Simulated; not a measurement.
According to PBE (plane waves, PAW), LuIr2 in the cubic Laves (MgCu2 type) structure (Fd-3m) relaxes to a = 7.515 Å. Against the elements it lies at -0.79 eV/atom, with no fitted shifts.

Electronic character: metallic (no gap).

An equation-of-state fit gives a bulk modulus of 207 GPa.

Measured, for comparison: ΔH_f (eV/atom) -0.74 [room temperature; 298 K; as given in Amanda Wang, Ryan Kingsbury, Matthew McDermott et al., Scientific Reports (2021), doi:10.1038/s41598-021-94550-5] against -0.79. The calculation is for a static lattice.

The workflow started from an entry of the Crystallography Open Database (COD). Its standing as an ambient phase is unchecked. Symmetry was held in the PBE relaxation; whether a distortion lowers the energy is not shown. The run is not spin-polarised. The references are the lowest solids computed at this level, not always the standard phases. Spin–orbit coupling is left out wherever it is not named.

Potentials: the later of the program's two PAW sets.
